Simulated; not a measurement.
# Data sheet: Cu (DFT)

Cu:
```cif
data_Cu4
_chemical_formula_sum 'Cu4'
_space_group_name_H-M_alt 'Fm-3m'
_space_group_IT_number 225
_space_group_name_Hall '-F 4 2 3'
_cell_length_a 3.51797
_cell_length_b 3.51797
_cell_length_c 3.51797
_cell_angle_alpha 90.000
_cell_angle_beta 90.000
_cell_angle_gamma 90.000
loop_
_atom_site_label
_atom_site_type_symbol
_atom_site_symmetry_multiplicity
_atom_site_Wyckoff_symbol
_atom_site_fract_x
_atom_site_fract_y
_atom_site_fract_z
_atom_site_occupancy
Cu1 Cu 4 a 0.00000 0.00000 0.00000 1
```
(The calculation used a cell of 1 atom; values per cell refer to that cell.)

Space group Fm-3m (No. 225), fcc (Cu type); conventional cell a = b = c = 3.5180 Å, α = β = γ = 90.00°.

Method: LDA (plane waves, PAW). Structure relaxed to zero pressure with the same functional. Other levels are named where they apply.

**Cell and energy**

- Volume per atom = 10.88 Å³
- Density = 9.69 g/cm³

**Electronic structure**

Electronic character: metallic (no gap)
Density of states at the Fermi level: 0.29 states/eV per atom (mean over ±0.08 eV)

**Mechanics**

Bulk modulus (Birch–Murnaghan fit): 188 GPa
Pressure derivative B′: 5.0
Elastic constants (relaxed ions, GPa): C11 = 232, C12 = 166, C44 = 98.9
Mechanical stability: stable (all eigenvalues of C positive)
Hill bulk and shear moduli: 188 and 63.9 GPa
Young's modulus: 172 GPa
Poisson's ratio: 0.35
Debye temperature from the elastic constants: 388 K

Measured values beside these (the calculation is for a static lattice, so differences also hold thermal and zero-point effects unless the basis says static lattice):

| quantity | measured | LDA | basis and source |
|---|---|---|---|
| a (Å) | 3.595 | 3.518 | static lattice; 0 K; as given in Gábor I. Csonka, John P. Perdew, Adrienn Ruzsinszky et al., Physical Review B (2009), arXiv:0903.4037 |
| B₀ (GPa) | 144 | 188 | static lattice; 0 K; 0 K value with the zero-point phonon effect removed; as given in Daniel Mejia-Rodriguez, S. B. Trickey, Physical review. B. (2018), arXiv:1807.09216 |
| C11 (GPa) | 176 | 232 | 0 K or low temperature; 0 K; extrapolated to 0 K; zero-point effects included; as given in Cristiano Malica, Andrea Dal Corso, Journal of Physics Condensed Matter (2021), arXiv:2109.00459 |
| C12 (GPa) | 125 | 166 | 0 K or low temperature; 0 K; extrapolated to 0 K; zero-point effects included; as given in Cristiano Malica, Andrea Dal Corso, Journal of Physics Condensed Matter (2021), arXiv:2109.00459 |
| C44 (GPa) | 81.8 | 98.9 | 0 K or low temperature; 0 K; extrapolated to 0 K; zero-point effects included; as given in Cristiano Malica, Andrea Dal Corso, Journal of Physics Condensed Matter (2021), arXiv:2109.00459 |

Symmetry was held in the LDA relaxation. No spin polarisation was allowed. As this level gives no gap, shear constants depend on the k-mesh and smearing (Fermi–Dirac, 0.1 eV here).

Potentials: the earlier of the program's two PAW sets. The files were generated under PBE; for other functionals the program regenerates the frozen cores, and for LDA and PBEsol the local potential too.
